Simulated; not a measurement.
**Rock-salt BaO, band gap**

Reference value: 4.4 eV (measured, temperature not stated, not corrected to a static lattice; as tabulated in Abedi et al. (2022), arXiv:2211.14644).

```json
[
 {"level (code)": "rVV10", "value (eV)": "1.97", "cell (Å³/atom)": "21.65", "difference (eV)": "-2.43"},
 {"level (code)": "B3LYP (VWN-RPA form)", "value (eV)": "3.77", "cell (Å³/atom)": "21.25", "difference (eV)": "-0.63"},
 {"level (code)": "Hartree–Fock", "value (eV)": "10.66", "cell (Å³/atom)": "21.25", "difference (eV)": "+6.26"},
 {"level (code)": "G0W0@PBE+SOC", "value (eV)": "3.59 ± 0.001", "cell (Å³/atom)": "21.25", "difference (eV)": "-0.81"}
]
```

Nearest, and too close to rank with a margin of 0.31 eV (twice that across the reference) picked here for doubts on the reference and the settings, and for temperature and zero-point motion: B3LYP (VWN-RPA form) (-0.63 eV), G0W0@PBE+SOC (-0.81 eV). Hartree–Fock (+6.26 eV) lies farthest from it. Every level misses the reference by more than 0.5 eV.

Density-functional values are differences of (generalised) Kohn–Sham levels of a static lattice; semilocal ones lie below quasiparticle gaps as a rule. Measured values hold zero-point and thermal shifts unless a correction is named. Levels without +SOC have no spin–orbit coupling; where heavier elements are present it shifts gaps, mostly down, and can invert bands.  A ± on a computed value is a rough bar: the spread of its extrapolation, a floor set from checks against published values, or a statistical error. rVV10: the gap is read on the k mesh or supercell of the run alone and can be too large. Values are at the measured cell; rVV10 at the level's own equilibrium cell. Cutoffs and k meshes differ between the levels. The program's density-functional and Hartree–Fock values are scalar-relativistic unless marked +SOC, with PAW data made under PBE.

Differences are worked out from the printed values.

The program is a first-principles code.
